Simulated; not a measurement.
# BCl2 (doublet): from Hartree-Fock to the top rungs at distance B1–Cl2 = 1.720 Å, cc-pVDZ, part 2 of 2

Gaussian basis; cc-pVDZ, core rule «outside noble gas», up to 11 orbitals frozen. Earlier steps stand in the parts before.

## Step 8: CCSDT(Q) on UHF

in.yaml

```yaml
crystal:
  periodic: [false, false, false]
  atoms:
    - {symbol: B, position_ang: [0.000000, -0.684100, 0.000000]}
    - {symbol: Cl, position_ang: [0.000000, 0.104304, -1.528646]}
    - {symbol: Cl, position_ang: [0.000000, 0.104304, 1.528646]}
basis:
  gaussian: {orbitals: cc-pVDZ}
magnetization: {spin_polarized: true, initial_magnetization: 1}
correlation: {method: ccsdt_q, electrons: outside_noble_gas}
```

Run with:

```
$ dft run in.yaml --threads 1 --pin off --events-out ev --progress --plain --max-ram 2393MiB
```

Standard output, shortened:

```text
Functional definition: HF
  name "HF"
  cite "Fock, Z. Phys. 61, 126 (1930) doi:10.1007/BF01340294"
  parent pbe
[...]
961 factors; integrals over basis functions are off by at most 1.6e-7 eV
[...]
mean field -25679.76375753 eV, -943.7139117201 hartree, gradient 1.4e-6 eV, S^2 0.754715; 1 other end points of the search recorded, 0 dependent functions left out
determinant -25679.76375753 eV, -943.7139117201 hartree, with singles and doubles -25689.45620050 eV, -944.0701024295 hartree
determinant -25677.12224261 eV, -943.6168378373 hartree, with singles and doubles -25686.97947081 eV, -943.9790842921 hartree
11 core orbitals not correlated: weight in the atoms' cores, before any rotation towards them, 1.000 or more for the frozen orbitals, at most 0.000 for the correlated occupied ones
reference -25679.76375753 eV, -943.7139117201 hartree; 9, 8 occupied and 30, 31 virtual orbitals, 961 factors
second order -8.93664276 eV of doubles, -0.00000000 eV of singles
cycle   1  -9.44363112 eV  change   -5.1e-1 eV  update   8.4e-2
[...]
cycle  15  -9.97969196 eV  change    2.4e-7 eV  update   1.2e-6
perturbative correction -0.02080953 eV, -0.0007647362 hartree
Total energy: -25689.76425902 eV, -944.0814233713 hartree
```

Wall time 53 s (1 thread of Arm Neoverse V1, shared host); peak memory 0.57 GiB.

From the report: ⟨S²⟩ of the determinant 0.755 (pure doublet: 0.75); correlation -10.0005 eV; T1 0.016; largest double amplitude 0.04.

## Step 9: CASSCF and MRCISD+Q, 3 electrons in 3 orbitals

in.yaml, as its differences from that of step 8:

```diff
@@ -8,3 +8,3 @@
   gaussian: {orbitals: cc-pVDZ}
-magnetization: {spin_polarized: true, initial_magnetization: 1}
-correlation: {method: ccsdt_q, electrons: outside_noble_gas}
+magnetization: {spin_polarized: false, initial_magnetization: 1}
+correlation: {method: fic_mrcisd_q, electrons: outside_noble_gas, active_space: {window: {electrons: 3, orbitals: 3}}}
```

Launched as before.

Standard output, shortened:

```text
Functional definition: HF
  name "HF"
  cite "Fock, Z. Phys. 61, 126 (1930) doi:10.1007/BF01340294"
  parent pbe
[...]
521 factors; integrals over basis functions are off by at most 1.0e-3 eV
[...]
mean field -25679.72177801 eV, -943.7123690011 hartree, gradient 3.0e-6 eV, S^2 0.750000; 0 other end points of the search recorded, 0 dependent functions left out
reference -25679.72177801 eV, -943.7123690011 hartree; 20, 19 occupied and 30, 31 virtual orbitals, 521 factors
state -25679.99718891 eV, -943.7224901653 hartree
contracted CI cycle   1: correlation 0.00000000 eV, 0.0000000000 hartree, residual 2.55e1 eV
contracted CI cycle   2: correlation -8.32225742 eV, -0.3058373190 hartree, residual 3.47e0 eV
contracted CI cycle   3: correlation -8.50974054 eV, -0.3127271966 hartree, residual 9.41e-1 eV
contracted CI cycle   4: correlation -8.52419900 eV, -0.3132585355 hartree, residual 2.16e-1 eV
contracted CI cycle   5: correlation -8.52507542 eV, -0.3132907430 hartree, residual 6.02e-2 eV
contracted CI cycle   6: correlation -8.52514051 eV, -0.3132931352 hartree, residual 1.59e-2 eV
contracted CI cycle   7: correlation -8.52514474 eV, -0.3132932906 hartree, residual 4.29e-3 eV
contracted CI cycle   8: correlation -8.52514507 eV, -0.3132933027 hartree, residual 1.26e-3 eV
state -25679.99718891 eV, -943.7224901653 hartree; corrected -25689.56725630 eV, -944.0741836550 hartree
Total energy: -25689.56725630 eV, -944.0741836550 hartree
```

Run time: 3.8 s. Hardware: 1 thread of Arm Neoverse V1, shared host.

From the report: 9 determinants; active occupations 1.99, 1.00, 0.01.

## Step 10: CASSCF and NEVPT2, 3 electrons in 3 orbitals

in.yaml, as its differences from that of step 9:

```diff
@@ -9,2 +9,2 @@
 magnetization: {spin_polarized: false, initial_magnetization: 1}
-correlation: {method: fic_mrcisd_q, electrons: outside_noble_gas, active_space: {window: {electrons: 3, orbitals: 3}}}
+correlation: {method: sc_nevpt2, electrons: outside_noble_gas, active_space: {window: {electrons: 3, orbitals: 3}}}
```

Same command.

Standard output:

```text
Functional definition: HF
  name "HF"
  cite "Fock, Z. Phys. 61, 126 (1930) doi:10.1007/BF01340294"
  parent pbe
  exchange = exact_x
  correlation = 0
521 factors; integrals over basis functions are off by at most 1.0e-3 eV
mean field evaluation 1: about -25678.3495 eV, gradient 1.4e1 eV
mean field evaluation 2: about -25678.4087 eV, gradient 1.4e1 eV
mean field evaluation 4: about -25679.6698 eV, gradient 2.1e0 eV
mean field evaluation 8: about -25679.7217 eV, gradient 9.5e-2 eV
mean field -25679.72177801 eV, -943.7123690011 hartree, gradient 3.0e-6 eV, S^2 0.750000; 0 other end points of the search recorded, 0 dependent functions left out
reference -25679.72177801 eV, -943.7123690011 hartree; 20, 19 occupied and 30, 31 virtual orbitals, 521 factors
state -25679.99718891 eV, -943.7224901653 hartree
state -25679.99718891 eV, -943.7224901653 hartree; corrected -25688.66383175 eV, -944.0409834150 hartree
Total energy: -25688.66383175 eV, -944.0409834150 hartree
```

It took 3.5 s on 1 thread of Arm Neoverse V1, shared host.

From the report: 9 determinants; active occupations 1.99, 1.00, 0.01.

## Step 11: CASSCF and MRCISD+Q, 13 electrons in 10 orbitals

in.yaml, as its differences from that of step 10:

```diff
@@ -9,2 +9,2 @@
 magnetization: {spin_polarized: false, initial_magnetization: 1}
-correlation: {method: sc_nevpt2, electrons: outside_noble_gas, active_space: {window: {electrons: 3, orbitals: 3}}}
+correlation: {method: fic_mrcisd_q, electrons: outside_noble_gas, active_space: {window: {electrons: 13, orbitals: 10}, shells: [{species: B, l: s, shell: 2}, {species: B, l: p, shell: 2}, {species: Cl, l: p, shell: 3}]}}
```

The command is unchanged.

Standard output, shortened:

```text
Functional definition: HF
  name "HF"
  cite "Fock, Z. Phys. 61, 126 (1930) doi:10.1007/BF01340294"
  parent pbe
[...]
961 factors; integrals over basis functions are off by at most 1.6e-7 eV
[...]
mean field -25679.72185876 eV, -943.7123719688 hartree, gradient 1.9e-6 eV, S^2 0.750000; 0 other end points of the search recorded, 0 dependent functions left out
reference -25679.72185876 eV, -943.7123719688 hartree; 20, 19 occupied and 30, 31 virtual orbitals, 961 factors
state -25681.15736361 eV, -943.7651257989 hartree
contracted CI cycle   1: correlation 0.00000000 eV, 0.0000000000 hartree, residual 2.43e1 eV
contracted CI cycle   2: correlation -7.50061887 eV, -0.2756426593 hartree, residual 3.77e0 eV
contracted CI cycle   3: correlation -7.69176787 eV, -0.2826672555 hartree, residual 7.52e-1 eV
contracted CI cycle   4: correlation -7.69956649 eV, -0.2829538497 hartree, residual 1.72e-1 eV
contracted CI cycle   5: correlation -7.69995035 eV, -0.2829679561 hartree, residual 3.84e-2 eV
contracted CI cycle   6: correlation -7.69996797 eV, -0.2829686038 hartree, residual 8.87e-3 eV
contracted CI cycle   7: correlation -7.69996897 eV, -0.2829686403 hartree, residual 2.21e-3 eV
contracted CI cycle   8: correlation -7.69996903 eV, -0.2829686427 hartree, residual 5.49e-4 eV
state -25681.15736361 eV, -943.7651257989 hartree; corrected -25689.67531421 eV, -944.0781547098 hartree
Total energy: -25689.67531421 eV, -944.0781547098 hartree
Checks for a lower state left out: starts, orbital_swaps
```

It took 11 s on 1 thread of Arm Neoverse V1, shared host; peak memory 0.57 GiB.

From the report: 6,324 determinants; active occupations 2.00, 2.00, 1.99, 1.99, 1.98, 1.98, 1.00, 0.03, 0.03, 0.02.

## Step 12: CASSCF and NEVPT2, 13 electrons in 10 orbitals

in.yaml

```yaml
crystal:
  periodic: [false, false, false]
  atoms:
    - {symbol: B, position_ang: [0.000000, -0.684100, 0.000000]}
    - {symbol: Cl, position_ang: [0.000000, 0.104304, -1.528646]}
    - {symbol: Cl, position_ang: [0.000000, 0.104304, 1.528646]}
basis:
  gaussian: {orbitals: cc-pVDZ}
magnetization: {spin_polarized: false, initial_magnetization: 1}
correlation: {method: sc_nevpt2, electrons: outside_noble_gas, active_space: {window: {electrons: 13, orbitals: 10}, shells: [{species: B, l: s, shell: 2}, {species: B, l: p, shell: 2}, {species: Cl, l: p, shell: 3}]}}
```

The command is unchanged.

Standard output:

```text
Functional definition: HF
  name "HF"
  cite "Fock, Z. Phys. 61, 126 (1930) doi:10.1007/BF01340294"
  parent pbe
  exchange = exact_x
  correlation = 0
961 factors; integrals over basis functions are off by at most 1.6e-7 eV
mean field evaluation 1: about -25678.3723 eV, gradient 1.4e1 eV
mean field evaluation 2: about -25678.4119 eV, gradient 1.4e1 eV
mean field evaluation 4: about -25679.6730 eV, gradient 2.1e0 eV
mean field evaluation 8: about -25679.7218 eV, gradient 9.6e-2 eV
mean field -25679.72185876 eV, -943.7123719688 hartree, gradient 1.9e-6 eV, S^2 0.750000; 0 other end points of the search recorded, 0 dependent functions left out
reference -25679.72185876 eV, -943.7123719688 hartree; 20, 19 occupied and 30, 31 virtual orbitals, 961 factors
state -25681.15736361 eV, -943.7651257989 hartree
state -25681.15736361 eV, -943.7651257989 hartree; corrected -25688.33164020 eV, -944.0287756009 hartree
Total energy: -25688.33164020 eV, -944.0287756009 hartree
Checks for a lower state left out: starts, orbital_swaps
```

Run time: 5.5 s. Hardware: 1 thread of Arm Neoverse V1, shared host.

From the report: 6,324 determinants; active occupations 2.00, 2.00, 1.99, 1.99, 1.98, 1.98, 1.00, 0.03, 0.03, 0.02.

## Step 13: How many determinants matter

Natural occupations of the CASSCF valence state about the gap (report; correlated orbitals 3 to 10): 1.990, 1.986, 1.980, 1.978, 1.003, 0.026, 0.025, 0.020. The count of effectively unpaired electrons, Σ n²(2 − n)², is 1.01; a single determinant of this spin has 1.

## Step 14: Misses and costs

The yardstick is UCCSDT(Q), where the cluster series has nearly closed. Rows without a time come out of other runs: HF, MP2 and CCSD of CCSD(T), CCSDT of CCSDT(Q), CASSCF and MRCISD of the multireference runs. The times of RCCSD(T), UCCSD(T) include forces.

Differences are taken before rounding.

```csv
method,energy from the lowest RHF (meV),from UCCSDT(Q) (meV),time
RHF,0.0,+10042.5,
UHF,-41.9,+10000.6,
RMP2,-8975.3,+1067.2,
UMP2,-8978.5,+1064.0,
CISD,-8749.9,+1292.6,6.5 s
RCCSD,-9734.1,+308.4,
UCCSD,-9734.7,+307.8,
RCCSD(T),-9998.0,+44.5,7.5 s
UCCSD(T),-9997.9,+44.6,7.5 s
BCCD(T),-10000.7,+41.8,3 s
RCCSDT,-10021.6,+20.9,
UCCSDT,-10021.7,+20.8,
RCCSDT(Q),-10039.7,+2.8,63 s
UCCSDT(Q),-10042.5,0,53 s
CASSCF pair,-275.4,+9767.1,
NEVPT2 pair,-8942.1,+1100.4,3.5 s
MRCISD pair,-8800.6,+1241.9,
MRCISD+Q pair,-9845.5,+197.0,3.8 s
CASSCF valence,-1435.6,+8606.9,
NEVPT2 valence,-8609.9,+1432.6,5.5 s
MRCISD valence,-9135.6,+906.9,
MRCISD+Q valence,-9953.5,+88.9,11 s
```

Among the levels timed on like hardware and quicker than the yardstick, those that no quicker one beats, quickest first: BCCD(T) (3 s, +41.8 meV).

## Step 15: Results

This closing draws on all 2 parts.

```
                         quantity                               value
   UCCSDT(Q) below the RHF energy                         -10.0425 eV
              RMP2 from UCCSDT(Q)                         +1067.2 meV
              UMP2 from UCCSDT(Q)                         +1064.0 meV
             RCCSD from UCCSDT(Q)                          +308.4 meV
          RCCSD(T) from UCCSDT(Q)                           +44.5 meV
          UCCSD(T) from UCCSDT(Q)                           +44.6 meV
         RCCSDT(Q) from UCCSDT(Q)                            +2.8 meV
       NEVPT2 pair from UCCSDT(Q)                         +1100.4 meV
     MRCISD+Q pair from UCCSDT(Q)                          +197.0 meV
    NEVPT2 valence from UCCSDT(Q)                         +1432.6 meV
levels within 1 kcal/mol (43 meV)  BCCD(T), RCCSDT, UCCSDT, RCCSDT(Q)
                    T1 diagnostic                               0.018
   effectively unpaired electrons                                1.01
```

In words: RCCSD(T) lands +44.5 meV from the yardstick (0.4 % of the correlation energy). One determinant dominates. Of the multireference levels listed MRCISD+Q valence comes nearest in total energy (+88.9 meV), which doesn't show that its space is the better one. These misses are within one basis, not against nature; the frozen cores of restricted and unrestricted runs differ, which can shift their rows.

For cost: BCCD(T) gets within 41.8 meV in 3 s, where UCCSDT(Q) took 53 s.
